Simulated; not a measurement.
# Data sheet: ZrS$_{2}$ (DFT)

ZrS$_{2}$:
```yaml
crystal:
  lattice:
    - [3.63504, 0.00000, 0.00000]
    - [-1.81752, 3.14804, 0.00000]
    - [0.00000, 0.00000, 5.71961]
  atoms:
    - { symbol: Zr, position: [0.00000, 0.00000, 0.00000] }
    - { symbol: S, position: [0.66667, 0.33333, 0.74470] }
    - { symbol: S, position: [0.33333, 0.66667, 0.25530] }
```

Space group P-3m1 (No. 164), CdI2 type; conventional cell a = b = 3.635 Å, c = 5.720 Å, α = β = 90.00°, γ = 120.00°.

Method: DFT-PBE+D3(BJ) with PAW potentials. The cell and atoms are relaxed at this level. Other levels are named where they apply.

**Cell and energy**

```
Item                                                          Result
-----------------------------------------------------  -------------
Volume per atom                                             21.82 Å³
Density                                                   3.94 g/cm³
Formation energy from the elements (no fitted shifts)  -1.59 eV/atom
```

**Electronic structure**

```
Item                                                                                      Result
---------------------------------------------------------  -------------------------------------
Band gap                                                                      0.66 eV (indirect)
Valence-band maximum                                                                        at Γ
Conduction-band minimum                                              at L (3 equivalent valleys)
Smallest direct gap on the standard path                                                 1.41 eV
Electron effective mass                                    0.29, 0.72, 2.5 mₑ (principal values)
Electron effective mass with spin–orbit coupling           0.29, 0.72, 2.5 mₑ (principal values)
Hole effective mass                                           0.21, 19, 19 mₑ (principal values)
Hole effective mass with spin–orbit coupling                0.22, 5.0, 5.0 mₑ (principal values)
HSE06 gap on the PBE+D3(BJ) cell                                                         1.42 eV
Gap with spin–orbit coupling                                                             0.65 eV
Z2 indices of the occupied bands with spin–orbit coupling                                0;(000)
```

**Mechanics**

```
Property                                                                                                     Value
--------------------------------------------  --------------------------------------------------------------------
Bulk modulus (Birch–Murnaghan fit)                                                                        32.0 GPa
Pressure derivative B′                                                                                        10.1
Elastic constants (relaxed ions, GPa)         C11 = 137, C12 = 26.5, C13 = 8.8, C14 = -3.6, C33 = 45.6, C44 = 12.5
Mechanical stability                                                        stable (all eigenvalues of C positive)
Hill bulk and shear moduli                                                                       39.3 and 27.7 GPa
Young's modulus                                                                                           67.4 GPa
Poisson's ratio                                                                                               0.21
Debye temperature from the elastic constants                                                                 313 K
```

**Dielectric response**

```
Property                                                                     Result
--------------------------------------------------------  -------------------------
Electronic dielectric constant ε∞ (DFPT)                  11.9 (xx = yy), 6.52 (zz)
Static dielectric constant ε0 (ions relaxed, cell fixed)  51.2 (xx = yy), 7.36 (zz)
Born charges (a third of the trace)                             Zr +5.33, S -2.66 e
```

**Phonons**

```
Item                                                                       Value
--------------------------------------------------  ----------------------------
Highest zone-centre frequency (without LO–TO term)                      323 cm⁻¹
Zone-centre stability                                     no imaginary mode at Γ
Dynamical stability on the path                     stable (no imaginary branch)
Zero-point energy                                                  40.1 meV/atom
Vibrational entropy at 300 K                             28.6 J/(K·mol of atoms)
```

**Charges**

```
Property                    Result
-------------  -------------------
Bader charges  Zr +2.06, S -1.03 e
```

Measured values beside these (the calculation is for a static lattice, so differences also hold thermal and zero-point effects unless the basis says static lattice):

```tsv
quantity	measured	PBE+D3(BJ)	basis and source
gap (eV)	1.70	0.66 (0.65 with spin–orbit coupling); HSE06 1.42	fundamental, indirect; temperature not stated; as given in Miłosz Rybak, Tomasz Woźniak, Magdalena Birowska et al., Nanomaterials (2022), arXiv:2210.12074
a (Å)	3.662	3.635	temperature not stated; as given in Torbjörn Björkman, The Journal of Chemical Physics (2014), arXiv:1406.2436
c (Å)	5.805	5.720	temperature not stated; as given in Torbjörn Björkman, The Journal of Chemical Physics (2014), arXiv:1406.2436
ΔH_f (eV/atom)	-1.96	-1.59	room temperature; 298 K; as given in Yubo Zhang, Daniil A. Kitchaev, Julia Yang et al., npj Computational Materials (2018), doi:10.1038/s41524-018-0065-z
```

Symmetry was held in the PBE+D3(BJ) relaxation. The run is not spin-polarised. The references are the lowest solids computed at this level, not always the standard phases. Scalar-relativistic: spin–orbit coupling is off unless named, which matters more the heavier the elements.

Potentials: the later of the program's two PAW sets.
